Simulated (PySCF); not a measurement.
# UM06-2X/cc-pVTZ run of CF (SMILES [C]F)

Aim: the vertical ionisation energy of CF at UM06-2X/cc-pVTZ, from 2 runs. Input form: a Python script.

The results are computed with PySCF 2.14.0.

4 further runs of the same task are left out: 4 set aside as unsound or not needed. Runs told in other sessions of the task aren't counted.

### Step 1. The molecule

CF has 2 atoms, charge 0, and is taken as a doublet. SMILES: `[C]F`. The shape is that of a GFN2-xTB optimisation.

Bond lengths: C1–F2 1.274 Å.

### Step 2. A single-point energy at UM06-2X/cc-pVTZ

input.py

```python
from pyscf import gto, dft

molecule = gto.Mole()
molecule.atom = '''
C    0.000000   0.000000   0.000000
F    0.000000   0.000000   1.274400
'''
molecule.verbose = 3
molecule.spin = 1
molecule.max_memory = 1860
molecule.basis = 'cc-pvtz'
molecule.build()

calc0 = dft.UKS(molecule)
calc0.xc = 'm06-2x'
calc0.grids.level = 5
calc0.conv_tol = 1e-10
calc0.kernel()
if not calc0.converged:
    calc0 = calc0.newton().run(calc0.mo_coeff, calc0.mo_occ)

e_final = calc0.e_tot
print('Final energy', e_final)
```

Command:

```sh
OMP_NUM_THREADS=1 python input.py
```

Output:

```text
WARN: HOMO -0.0742622910599162 >= LUMO -0.0742622910599131

converged SCF energy = -137.785011800331  <S^2> = 0.75273146  2S+1 = 2.0027296
Final energy -137.7850118003315
```

Run time: 28 s. Hardware: 1 thread of Arm Neoverse V1, shared host; peak memory 0.32 GiB.

### Step 3. The singlet cation at the same level

input.py

```python
from pyscf import gto, dft

system = gto.Mole()
system.atom = '''
C    0.000000   0.000000   0.000000
F    0.000000   0.000000   1.274400
'''
system.charge = 1
system.max_memory = 1860
system.basis = 'cc-pvtz'
system.verbose = 4
system.build()

mf = dft.RKS(system, xc='m06-2x')
mf.grids.level = 5
mf.conv_tol = 1e-10
mf.kernel()
if not mf.converged:
    mf = mf.newton().run(mf.mo_coeff, mf.mo_occ)

e_final = mf.e_tot
print('Final energy', e_final)
```

Command:

```sh
OMP_NUM_THREADS=1 python input.py
```

Output:

```text
PySCF version 2.14.0

[INPUT] num. atoms = 2
[INPUT] num. electrons = 14
[INPUT] charge = 1
[INPUT] spin (= nelec alpha-beta = 2S) = 0
[INPUT] symmetry False subgroup None
[INPUT] Mole.unit = angstrom
[INPUT] Symbol           X                Y                Z      unit          X                Y                Z       unit  Magmom
[INPUT]  1 C      0.000000000000   0.000000000000   0.000000000000 AA    0.000000000000   0.000000000000   0.000000000000 Bohr   0.0
[INPUT]  2 F      0.000000000000   0.000000000000   1.274400000000 AA    0.000000000000   0.000000000000   2.408266973146 Bohr   0.0

nuclear repulsion = 22.4227631745763
number of shells = 18
number of NR pGTOs = 84
number of NR cGTOs = 60
basis = cc-pvtz
ecp = {}

******** <class 'pyscf.dft.rks.RKS'> ********
method = RKS
initial guess = minao
damping factor = 0
level_shift factor = 0
DIIS = <class 'pyscf.scf.diis.CDIIS'>
diis_start_cycle = 1
diis_space = 8
diis_damp = 0
SCF conv_tol = 1e-10
SCF conv_tol_grad = None
SCF max_cycles = 50
direct_scf = True
direct_scf_tol = 1e-13
XC library pyscf.dft.libxc version 7.0.0
    S. Lehtola, C. Steigemann, M. J.T. Oliveira, and M. A.L. Marques.,  SoftwareX 7, 1–5 (2018)
XC functionals = m06-2x
    Y. Zhao and D. G. Truhlar.,  Theor. Chem. Acc. 120, 215 (2008)
    Y. Zhao and D. G. Truhlar.,  Theor. Chem. Acc. 120, 215 (2008)
radial grids:
    Treutler-Ahlrichs [JCP 102, 346 (1995); DOI:10.1063/1.469408] (M4) radial grids

becke partition: Becke, JCP 88, 2547 (1988); DOI:10.1063/1.454033
pruning grids: <function nwchem_prune>
grids dens level: 5
symmetrized grids: False
atomic radii adjust function: <function treutler_atomic_radii_adjust>
small_rho_cutoff = 0
Set gradient conv threshold to 1e-05
Initial guess from minao.
tot grids = 86856
init E= -137.861925732299
  HOMO = -0.397296111336507  LUMO = -0.0742622910599207  gap/eV = 8.79020
cycle= 1 E= -137.32659322918  delta_E= 0.535  |g|= 0.614  |ddm|= 1.09
  HOMO = -0.97919144647747  LUMO = -0.564430799115202  gap/eV = 11.28621
cycle= 2 E= -137.285578006577  delta_E= 0.041  |g|= 0.927  |ddm|= 0.838
  HOMO = -0.91855178957136  LUMO = -0.49080155776729  gap/eV = 11.63968
cycle= 3 E= -137.422917021211  delta_E= -0.137  |g|= 0.196  |ddm|= 0.35
  HOMO = -0.885085266189492  LUMO = -0.450318666913524  gap/eV = 11.83060
cycle= 4 E= -137.427477698107  delta_E= -0.00456  |g|= 0.00862  |ddm|= 0.0589
  HOMO = -0.882016030202331  LUMO = -0.444986900623726  gap/eV = 11.89217
cycle= 5 E= -137.427491320279  delta_E= -1.36e-05  |g|= 0.00163  |ddm|= 0.00988
  HOMO = -0.882022088109004  LUMO = -0.445070915697691  gap/eV = 11.89005
cycle= 6 E= -137.427491990522  delta_E= -6.7e-07  |g|= 0.000454  |ddm|= 0.00111
  HOMO = -0.882067127817271  LUMO = -0.445129869317682  gap/eV = 11.88967
cycle= 7 E= -137.427492040278  delta_E= -4.98e-08  |g|= 3.1e-05  |ddm|= 0.000332
  HOMO = -0.882070120512129  LUMO = -0.445133734290715  gap/eV = 11.88964
cycle= 8 E= -137.427492040573  delta_E= -2.95e-10  |g|= 7.14e-06  |ddm|= 2.38e-05
  HOMO = -0.88206823029947  LUMO = -0.445132373290182  gap/eV = 11.88963
cycle= 9 E= -137.427492040589  delta_E= -1.58e-11  |g|= 1.74e-06  |ddm|= 6.14e-06
  HOMO = -0.882068353292764  LUMO = -0.445132501239327  gap/eV = 11.88963
Extra cycle  E= -137.427492040589  delta_E= 2.84e-13  |g|= 2.38e-06  |ddm|= 1.31e-06
converged SCF energy = -137.427492040589
Final energy -137.42749204058853
```

Wall time 6 s (1 thread of Arm Neoverse V1, shared host); peak memory 0.31 GiB.

### Step 4. Summary of results

Level: UM06-2X/cc-pVTZ.

```
                                          quantity          value
                          doublet CF: total energy  -137.78501 Eh
                         doublet CF: dipole moment         0.63 D
    doublet CF: HOMO energy (highest over α and β)       -7.50 eV
     doublet CF: LUMO energy (lowest over α and β)       -1.50 eV
                                  doublet CF: ⟨S²⟩          0.753
                      singlet cation: total energy  -137.42749 Eh
                       singlet cation: HOMO energy      -24.00 eV
                       singlet cation: LUMO energy      -12.11 eV
                     singlet cation: HOMO–LUMO gap       11.89 eV
vertical ionisation energy (to the singlet cation)       9.729 eV
```

Removing an electron at fixed nuclei costs 9.73 eV (939 kJ/mol).
